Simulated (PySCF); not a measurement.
F₄Si, triplet, at the geometry of the source list (a higher spin typed on purpose: for a closed-shell molecule this is an excited state); B3LYP/def2-SVP, C-PCM(toluene) (PySCF).

The PySCF input:
```python
from pyscf import gto, scf, dft, solvent

mol = gto.Mole()
mol.atom = '''
    F     1.53260000   -0.16930000    0.25910000
    Si   -0.00350000    0.00010000    0.00020000
    F    -0.33100000    1.47960000   -0.39380000
    F    -0.76870000   -0.37240000    1.31350000
    F    -0.42950000   -0.93800000   -1.17890000
'''
mol.basis = 'def2-svp'
mol.spin = 2
mol.verbose = 4
mol.build()

mf = dft.UKS(mol)
mf.xc = 'b3lyp'
mf = mf.PCM()
mf.with_solvent.method = 'C-PCM'
mf.with_solvent.eps = 2.3741
mf.kernel()
```

Question: What does PySCF print? Leave out banner, timings and long lists.

Answer: 
```
PySCF version 2.14.0

[INPUT] verbose = 4
[INPUT] num. atoms = 5
[INPUT] num. electrons = 50
[INPUT] charge = 0
[INPUT] spin (= nelec alpha-beta = 2S) = 2
[INPUT] symmetry False subgroup None
[INPUT] Mole.unit = angstrom
[INPUT] Symbol           X                Y                Z      unit          X                Y                Z       unit  Magmom
[...]
nuclear repulsion = 270.908926901305
number of shells = 32
number of NR pGTOs = 132
number of NR cGTOs = 74
basis = def2-svp
ecp = {}

******** <class 'pyscf.solvent._attach_solvent.PCMUKS'> ********
method = PCMUKS
initial guess = minao
damping factor = 0
level_shift factor = 0
DIIS = <class 'pyscf.scf.diis.CDIIS'>
diis_start_cycle = 1
diis_space = 8
diis_damp = 0
SCF conv_tol = 1e-09
SCF conv_tol_grad = None
SCF max_cycles = 50
direct_scf = True
direct_scf_tol = 1e-13
number electrons alpha = 26  beta = 24
XC library pyscf.dft.libxc version 7.1.2
    S. Lehtola, C. Steigemann, M. J. T. Oliveira, and M. A. L. Marques,  SoftwareX 7, 1–5 (2018)
XC functionals = b3lyp
    P. J. Stephens, F. J. Devlin, C. F. Chabalowski, and M. J. Frisch,  J. Phys. Chem. 98, 11623 (1994)
radial grids:
    Treutler-Ahlrichs [JCP 102, 346 (1995); DOI:10.1063/1.469408] (M4) radial grids

becke partition: Becke, JCP 88, 2547 (1988); DOI:10.1063/1.454033
pruning grids: <function nwchem_prune>
grids dens level: 3
symmetrized grids: False
atomic radii adjust function: <function treutler_atomic_radii_adjust>
small_rho_cutoff = 0
******** <class 'pyscf.solvent.pcm.PCM'> (In testing) ********

WARN: PCM is an experimental feature. It is still in testing.
Features and APIs may be changed in the future.

lebedev_order = 29 (302 grids per sphere)
eps = 2.3741
frozen = False
Set gradient conv threshold to 3.16228e-05
tot grids = 76232
PCM E_diel = -0.000255525138400238
Solvent Energy = -0.000255525138400238
init E= -689.169661322235

PCM E_diel = -0.00152981178723305
Solvent Energy = -0.00152981178723305
cycle= 1 E= -688.227465565029  delta_E= 0.942  |g|= 0.508  |ddm|= 3.14

PCM E_diel = -0.00184570641694002
Solvent Energy = -0.00184570641694002
cycle= 2 E= -688.140365233583  delta_E= 0.0871  |g|= 0.732  |ddm|= 0.932

PCM E_diel = -0.00223303603760104
Solvent Energy = -0.00223303603760104
cycle= 3 E= -688.291314485418  delta_E= -0.151  |g|= 0.255  |ddm|= 0.689

PCM E_diel = -0.000404046156761415
Solvent Energy = -0.000404046156761415
cycle= 4 E= -688.315483783133  delta_E= -0.0242  |g|= 0.0476  |ddm|= 0.276

[...]

PCM E_diel = -0.000389881529933767
Solvent Energy = -0.000389881529933767
cycle= 10 E= -688.316410572562  delta_E= -1.05e-05  |g|= 0.00241  |ddm|= 0.0104

PCM E_diel = -0.000387894503397994
Solvent Energy = -0.000387894503397994
cycle= 11 E= -688.316438309345  delta_E= -2.77e-05  |g|= 0.00107  |ddm|= 0.039

PCM E_diel = -0.000387142685745958
Solvent Energy = -0.000387142685745958
cycle= 12 E= -688.316444929889  delta_E= -6.62e-06  |g|= 0.00105  |ddm|= 0.0161

PCM E_diel = -0.000386921392995905
Solvent Energy = -0.000386921392995905
cycle= 13 E= -688.316448523955  delta_E= -3.59e-06  |g|= 0.000655  |ddm|= 0.0135

PCM E_diel = -0.00038641709348304
Solvent Energy = -0.00038641709348304
cycle= 14 E= -688.316449604061  delta_E= -1.08e-06  |g|= 0.000428  |ddm|= 0.00743

PCM E_diel = -0.000386306826679224
Solvent Energy = -0.000386306826679224
cycle= 15 E= -688.316450119129  delta_E= -5.15e-07  |g|= 0.000319  |ddm|= 0.00964

PCM E_diel = -0.000386379930326966
Solvent Energy = -0.000386379930326966
cycle= 16 E= -688.316450154562  delta_E= -3.54e-08  |g|= 0.00014  |ddm|= 0.000313

PCM E_diel = -0.000386388227813883
Solvent Energy = -0.000386388227813883
cycle= 17 E= -688.316450168274  delta_E= -1.37e-08  |g|= 5.04e-05  |ddm|= 0.000687

PCM E_diel = -0.000386407119524926
Solvent Energy = -0.000386407119524926
cycle= 18 E= -688.316450159788  delta_E= 8.49e-09  |g|= 0.000117  |ddm|= 0.000796

PCM E_diel = -0.000386386367823726
Solvent Energy = -0.000386386367823726
cycle= 19 E= -688.316450170343  delta_E= -1.06e-08  |g|= 4e-05  |ddm|= 0.000452

PCM E_diel = -0.000386379614604289
Solvent Energy = -0.000386379614604289
cycle= 20 E= -688.316450173365  delta_E= -3.02e-09  |g|= 3.25e-05  |ddm|= 0.00023

PCM E_diel = -0.00038638003339564
Solvent Energy = -0.00038638003339564
cycle= 21 E= -688.316450177661  delta_E= -4.3e-09  |g|= 2.26e-05  |ddm|= 0.000401

PCM E_diel = -0.000386375332106634
Solvent Energy = -0.000386375332106634
cycle= 22 E= -688.316450180335  delta_E= -2.67e-09  |g|= 1.22e-05  |ddm|= 0.000446

PCM E_diel = -0.00038637340924784
Solvent Energy = -0.00038637340924784
cycle= 23 E= -688.316450180878  delta_E= -5.43e-10  |g|= 7.83e-06  |ddm|= 0.000192

PCM E_diel = -0.000386373654028553
Solvent Energy = -0.000386373654028553
Extra cycle  E= -688.316450180763  delta_E= 1.15e-10  |g|= 2.22e-05  |ddm|= 3.39e-05
converged SCF energy = -688.316450180763  <S^2> = 2.003948  2S+1 = 3.0026309
```
